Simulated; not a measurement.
**BF+ (doublet): PBE, BLYP, r2SCAN, B97M-V, PBE0, B3LYP, wB97M-V, B2PLYP over vertical gaps between states, def2-QZVPP**

How well do these functionals follow the top wave-function level for BF+ (doublet) over vertical gaps between states?

Computed with an electronic-structure code, Gaussian basis. Level: def2-QZVPP, all electrons in the functionals, frozen cores in the correlation of double hybrids and RPA.

To be run: PBE, BLYP, r2SCAN, B97M-V, PBE0, B3LYP, wB97M-V, B2PLYP, at charge 1, doublet; charge 1, quartet.

### Step 1. The system

The geometry is a PBE0/def2-TZVP stationary point (not a proven minimum).

2 atoms, charge 1, spin multiplicity 2.

Atoms are counted from 1 here; the program's logs count them from 0.

Bond lengths: B1–F2 1.212 Å.

No dispersion term is added; B97M-V, wB97M-V hold VV10 nonlocal correlation. B3LYP takes the VWN-RPA correlation.

The geometry shown and the zero of energy belong to the point charge 1, doublet. The yardstick, UCCSD(T), and other wave-function levels (R restricted, U unrestricted, valence and pair active spaces) come from earlier runs.

### Step 2. PBE, charge 1, doublet

Contents of in.yaml:

```yaml
crystal:
  periodic: [false, false, false]
  atoms:
    - {symbol: B, position_ang: [0.000000, 0.000000, 0.000000]}
    - {symbol: F, position_ang: [0.000000, 0.000000, 1.212300]}
basis:
  gaussian: {orbitals: "def2-QZVPP.json"}
total_charge: 1
magnetization: {spin_polarized: true, initial_magnetization: 1}
hamiltonian: {xc: {name: PBE}}
output: {orbitals: {seedname: orbitals}}
```

The run is started by

```sh
$ dft run in.yaml --threads 1 --pin off --events-out ev --progress --plain --max-ram 2393MiB
```

What it wrote:

```text
Functional definition: PBE
  name "PBE"
  cite "Perdew, Burke & Ernzerhof, Phys. Rev. Lett. 77, 3865 (1996) doi:10.1103/PhysRevLett.77.3865"
  parent pbe
  parameter kappa = 0.804
  parameter beta = 0.06672455060314922
  exchange = pbe_x(kappa = kappa, mu = beta*pi^2/3)
  correlation = pbe_c(beta = beta)
380 factors; their error is unknown
mean field evaluation 1: about -3363.4596 eV, gradient 7.8e1 eV
mean field evaluation 2: about -3185.5903 eV, gradient 2.0e2 eV
mean field evaluation 4: about -3379.2164 eV, gradient 5.2e0 eV
mean field evaluation 8: about -3379.3031 eV, gradient 7.2e-2 eV
mean field -3379.30313774 eV, -124.1870997381 hartree, gradient 3.7e-5 eV, S^2 0.753771; 0 other end points of the search recorded, 0 dependent functions left out
reference -3379.30316718 eV, -124.1871008200 hartree; 7, 6 occupied and 107, 108 virtual orbitals, 380 factors
Total energy: -3379.30316718 eV, -124.1871008200 hartree
```

Run time: 1.2 s. Hardware: 1 thread of Arm Neoverse V2, shared host.

From the report: ⟨S²⟩ of the determinant 0.754 (pure doublet: 0.75).

### Step 3. PBE, charge 1, quartet

Edit in.yaml of step 2 so:

```diff
@@ -8,3 +8,3 @@
 total_charge: 1
-magnetization: {spin_polarized: true, initial_magnetization: 1}
+magnetization: {spin_polarized: true, initial_magnetization: 3}
 hamiltonian: {xc: {name: PBE}}
```

Same command.

What it wrote:

```text
Functional definition: PBE
  name "PBE"
  cite "Perdew, Burke & Ernzerhof, Phys. Rev. Lett. 77, 3865 (1996) doi:10.1103/PhysRevLett.77.3865"
  parent pbe
  parameter kappa = 0.804
  parameter beta = 0.06672455060314922
  exchange = pbe_x(kappa = kappa, mu = beta*pi^2/3)
  correlation = pbe_c(beta = beta)
380 factors; their error is unknown
mean field evaluation 1: about -3364.0873 eV, gradient 4.2e1 eV
mean field evaluation 2: about -3361.4765 eV, gradient 5.2e1 eV
mean field evaluation 4: about -3368.5609 eV, gradient 1.3e0 eV
mean field evaluation 8: about -3368.5646 eV, gradient 8.8e-3 eV
mean field evaluation 16: about -3368.1274 eV, gradient 2.4e0 eV
mean field evaluation 32: about -3367.8814 eV, gradient 1.2e1 eV
mean field -3368.56464284 eV, -123.7924673293 hartree, gradient 1.3e-5 eV, S^2 3.751641; 7 other end points of the search recorded, 0 dependent functions left out
reference -3368.56468068 eV, -123.7924687198 hartree; 8, 5 occupied and 106, 109 virtual orbitals, 380 factors
Total energy: -3368.56468068 eV, -123.7924687198 hartree
```

Run time: 4 s. Hardware: 1 thread of Arm Neoverse V2, shared host.

From the report: ⟨S²⟩ of the determinant 3.752 (pure quartet: 3.75).

From charge 1, doublet: +10.738 eV.

### Step 4. BLYP, charge 1, doublet

Edit in.yaml of step 3 so:

```diff
@@ -8,4 +8,3 @@
 total_charge: 1
-magnetization: {spin_polarized: true, initial_magnetization: 3}
-hamiltonian: {xc: {name: PBE}}
-output: {orbitals: {seedname: orbitals}}
+magnetization: {spin_polarized: true, initial_magnetization: 1}
+hamiltonian: {xc: {name: BLYP}}
```

Launched as before.

What it wrote:

```text
Functional definition: BLYP
  name "BLYP"
  cite "Becke, Phys. Rev. A 38, 3098 (1988) doi:10.1103/PhysRevA.38.3098"
  cite "Lee, Yang & Parr, Phys. Rev. B 37, 785 (1988) doi:10.1103/PhysRevB.37.785"
  parameter beta = 0.0042
  parameter a = 0.04918
  parameter b = 0.132
  parameter c = 0.2533
  parameter d = 0.349
  exchange = b88_x(beta = beta)
  correlation = lyp_c(a = a, b = b, c = c, d = d)
380 factors; their error is unknown
mean field evaluation 1: about -3366.1917 eV, gradient 8.1e1 eV
mean field evaluation 2: about -3180.6002 eV, gradient 2.0e2 eV
mean field evaluation 4: about -3382.6632 eV, gradient 5.3e0 eV
mean field evaluation 8: about -3382.7539 eV, gradient 1.0e-2 eV
mean field -3382.75393153 eV, -124.3139140707 hartree, gradient 1.3e-5 eV, S^2 0.752351; 0 other end points of the search recorded, 0 dependent functions left out
reference -3382.75414159 eV, -124.3139217903 hartree; 7, 6 occupied and 107, 108 virtual orbitals, 380 factors
Total energy: -3382.75414159 eV, -124.3139217903 hartree
```

Wall time 1.4 s (1 thread of Arm Neoverse V2, shared host).

From the report: ⟨S²⟩ of the determinant 0.752 (pure doublet: 0.75).

### Step 5. BLYP, charge 1, quartet

Edit in.yaml of step 4 so:

```diff
@@ -8,3 +8,3 @@
 total_charge: 1
-magnetization: {spin_polarized: true, initial_magnetization: 1}
+magnetization: {spin_polarized: true, initial_magnetization: 3}
 hamiltonian: {xc: {name: BLYP}}
```

The command is unchanged.

What it wrote (excerpt; [...] marks lines left out):

```text
Functional definition: BLYP
  name "BLYP"
  cite "Becke, Phys. Rev. A 38, 3098 (1988) doi:10.1103/PhysRevA.38.3098"
  cite "Lee, Yang & Parr, Phys. Rev. B 37, 785 (1988) doi:10.1103/PhysRevB.37.785"
[...]
380 factors; their error is unknown
[...]
mean field -3371.88976959 eV, -123.9146634835 hartree, gradient 1.7e-5 eV, S^2 3.751418; 8 other end points of the search recorded, 0 dependent functions left out
reference -3371.89000426 eV, -123.9146721074 hartree; 8, 5 occupied and 106, 109 virtual orbitals, 380 factors
Total energy: -3371.89000426 eV, -123.9146721074 hartree
```

Wall time 6.5 s (1 thread of Arm Neoverse V2, shared host).

From the report: ⟨S²⟩ of the determinant 3.751 (pure quartet: 3.75).

From charge 1, doublet: +10.864 eV.

### Step 6. r2SCAN, charge 1, doublet

Edit in.yaml of step 5 so:

```diff
@@ -8,3 +8,3 @@
 total_charge: 1
-magnetization: {spin_polarized: true, initial_magnetization: 3}
-hamiltonian: {xc: {name: BLYP}}
+magnetization: {spin_polarized: true, initial_magnetization: 1}
+hamiltonian: {xc: {name: r2SCAN}}
```

Same command.

What it wrote:

```text
Functional definition: r2SCAN
  name "r2SCAN"
  cite "Furness, Kaplan, Ning, Perdew & Sun, J. Phys. Chem. Lett. 11, 8208 (2020) doi:10.1021/acs.jpclett.0c02405"
  cite "Furness, Kaplan, Ning, Perdew & Sun, J. Phys. Chem. Lett. 11, 9248 (2020) doi:10.1021/acs.jpclett.0c03077"
  parent r2scan
  parameter k0 = 0.174
  parameter k1 = 0.065
  parameter a1 = 4.9479
  exchange = r2scan_x(k0 = k0, k1 = k1, a1 = a1)
  correlation = r2scan_c
380 factors; their error is unknown
mean field evaluation 1: about -3367.4086 eV, gradient 7.4e1 eV
mean field evaluation 2: about -3226.6177 eV, gradient 1.8e2 eV
mean field evaluation 4: about -3381.4430 eV, gradient 4.2e0 eV
mean field evaluation 8: about -3381.4988 eV, gradient 1.2e-2 eV
mean field evaluation 16: about -3381.4965 eV, gradient 3.3e-5 eV
mean field -3381.49649536 eV, -124.2677041438 hartree, gradient 3.3e-5 eV, S^2 0.755519; 0 other end points of the search recorded, 0 dependent functions left out
reference -3381.49650407 eV, -124.2677044639 hartree; 7, 6 occupied and 107, 108 virtual orbitals, 380 factors
Total energy: -3381.49650407 eV, -124.2677044639 hartree
```

It took 2.5 s on 1 thread of Arm Neoverse V2, shared host.

From the report: ⟨S²⟩ of the determinant 0.756 (pure doublet: 0.75).

### Step 7. r2SCAN, charge 1, quartet

Edit in.yaml of step 6 so:

```diff
@@ -8,3 +8,3 @@
 total_charge: 1
-magnetization: {spin_polarized: true, initial_magnetization: 1}
+magnetization: {spin_polarized: true, initial_magnetization: 3}
 hamiltonian: {xc: {name: r2SCAN}}
```

Same command.

What it wrote (excerpt; [...] marks lines left out):

```text
Functional definition: r2SCAN
  name "r2SCAN"
  cite "Furness, Kaplan, Ning, Perdew & Sun, J. Phys. Chem. Lett. 11, 8208 (2020) doi:10.1021/acs.jpclett.0c02405"
  cite "Furness, Kaplan, Ning, Perdew & Sun, J. Phys. Chem. Lett. 11, 9248 (2020) doi:10.1021/acs.jpclett.0c03077"
  parent r2scan
[...]
380 factors; their error is unknown
[...]
mean field -3371.11285424 eV, -123.8861123711 hartree, gradient 1.4e-5 eV, S^2 3.753029; 5 other end points of the search recorded, 0 dependent functions left out
reference -3371.11286604 eV, -123.8861128048 hartree; 8, 5 occupied and 106, 109 virtual orbitals, 380 factors
Total energy: -3371.11286604 eV, -123.8861128048 hartree
```

Run time: 9.5 s. Hardware: 1 thread of Arm Neoverse V2, shared host.

From the report: ⟨S²⟩ of the determinant 3.753 (pure quartet: 3.75).

From charge 1, doublet: +10.384 eV.

### Step 8. B97M-V, charge 1, doublet

Edit in.yaml of step 7 so:

```diff
@@ -8,3 +8,3 @@
 total_charge: 1
-magnetization: {spin_polarized: true, initial_magnetization: 3}
-hamiltonian: {xc: {name: r2SCAN}}
+magnetization: {spin_polarized: true, initial_magnetization: 1}
+hamiltonian: {xc: {name: B97M-V}}
```

The command is unchanged.

What it wrote (excerpt; [...] marks lines left out):

```text
Functional definition: B97M-V
  name "B97M-V"
  cite "Mardirossian & Head-Gordon, J. Chem. Phys. 142, 074111 (2015) doi:10.1063/1.4907719"
  cite "Becke, J. Chem. Phys. 107, 8554 (1997) doi:10.1063/1.475007"
  cite "Vydrov & Van Voorhis, J. Chem. Phys. 133, 244103 (2010) doi:10.1063/1.3521275"
  # Of w^i u^j: cxij and so on, Table III.
[...]
  gx(w, u) = cx00 + cx01*u + cx02*u^2 + (cx10 + cx11*u)*w
  gss(w, u) = css00 + css02*u^2 + css10*w + (css32*w^3 + css42*w^4)*u^2
  gos(w, u) = cos00 + cos01*u + cos03*u^3 + cos10*w + cos32*w^3*u^2
[...]
      + integral(e_c_pw_mod_opposite_spin*gos(b97_w_opposite, b97_u_opposite)) + vv10(b, c)
380 factors; their error is unknown
[...]
mean field -3382.22520486 eV, -124.2944837240 hartree, gradient 5.0e-6 eV, S^2 0.754741; 0 other end points of the search recorded, 0 dependent functions left out
reference -3382.22524566 eV, -124.2944852235 hartree; 7, 6 occupied and 107, 108 virtual orbitals, 380 factors
Total energy: -3382.22524566 eV, -124.2944852235 hartree
```

Run time: 4.1 s. Hardware: 1 thread of Arm Neoverse V2, shared host.

From the report: ⟨S²⟩ of the determinant 0.755 (pure doublet: 0.75).

### Step 9. B97M-V, charge 1, quartet

Edit in.yaml of step 8 so:

```diff
@@ -8,3 +8,3 @@
 total_charge: 1
-magnetization: {spin_polarized: true, initial_magnetization: 1}
+magnetization: {spin_polarized: true, initial_magnetization: 3}
 hamiltonian: {xc: {name: B97M-V}}
```

Same command.

What it wrote (excerpt; [...] marks lines left out):

```text
Functional definition: B97M-V
  name "B97M-V"
  cite "Mardirossian & Head-Gordon, J. Chem. Phys. 142, 074111 (2015) doi:10.1063/1.4907719"
  cite "Becke, J. Chem. Phys. 107, 8554 (1997) doi:10.1063/1.475007"
  cite "Vydrov & Van Voorhis, J. Chem. Phys. 133, 244103 (2010) doi:10.1063/1.3521275"
  # Of w^i u^j: cxij and so on, Table III.
[...]
  gx(w, u) = cx00 + cx01*u + cx02*u^2 + (cx10 + cx11*u)*w
  gss(w, u) = css00 + css02*u^2 + css10*w + (css32*w^3 + css42*w^4)*u^2
  gos(w, u) = cos00 + cos01*u + cos03*u^3 + cos10*w + cos32*w^3*u^2
[...]
      + integral(e_c_pw_mod_opposite_spin*gos(b97_w_opposite, b97_u_opposite)) + vv10(b, c)
380 factors; their error is unknown
[...]
mean field -3371.59485065 eV, -123.9038254125 hartree, gradient 2.4e-5 eV, S^2 3.752939; 4 other end points of the search recorded, 0 dependent functions left out
reference -3371.59490651 eV, -123.9038274652 hartree; 8, 5 occupied and 106, 109 virtual orbitals, 380 factors
Total energy: -3371.59490651 eV, -123.9038274652 hartree
```

It took 8 s on 1 thread of Arm Neoverse V2, shared host.

From the report: ⟨S²⟩ of the determinant 3.753 (pure quartet: 3.75).

From charge 1, doublet: +10.630 eV.

### Step 10. PBE0, charge 1, doublet

Edit in.yaml of step 9 so:

```diff
@@ -8,3 +8,4 @@
 total_charge: 1
-magnetization: {spin_polarized: true, initial_magnetization: 3}
-hamiltonian: {xc: {name: B97M-V}}
+magnetization: {spin_polarized: true, initial_magnetization: 1}
+hamiltonian: {xc: {name: PBE0}}
+output: {orbitals: {seedname: orbitals}}
```

Launched as before.

What it wrote:

```text
Functional definition: PBE0
  name "PBE0"
  cite "Adamo & Barone, J. Chem. Phys. 110, 6158 (1999) doi:10.1063/1.478522"
  cite "Perdew, Burke & Ernzerhof, Phys. Rev. Lett. 77, 3865 (1996) doi:10.1103/PhysRevLett.77.3865"
  parent pbe
  parameter a = 0.25
  parameter kappa = 0.804
  parameter beta = 0.06672455060314922
  exchange = (1 - a)*pbe_x(kappa = kappa, mu = beta*pi^2/3) + a*exact_x
  correlation = pbe_c(beta = beta)
380 factors; their error is unknown
mean field evaluation 1: about -3366.4654 eV, gradient 7.0e1 eV
mean field evaluation 2: about -3282.1588 eV, gradient 1.6e2 eV
mean field evaluation 4: about -3379.3535 eV, gradient 2.6e0 eV
mean field evaluation 8: about -3379.3796 eV, gradient 1.6e-2 eV
mean field -3379.37960393 eV, -124.1899098187 hartree, gradient 2.0e-5 eV, S^2 0.753287; 0 other end points of the search recorded, 0 dependent functions left out
reference -3379.37962494 eV, -124.1899105907 hartree; 7, 6 occupied and 107, 108 virtual orbitals, 380 factors
Total energy: -3379.37962494 eV, -124.1899105907 hartree
```

It took 1.3 s on 1 thread of Arm Neoverse V2, shared host.

From the report: ⟨S²⟩ of the determinant 0.753 (pure doublet: 0.75).

[end of part 1 of 2]
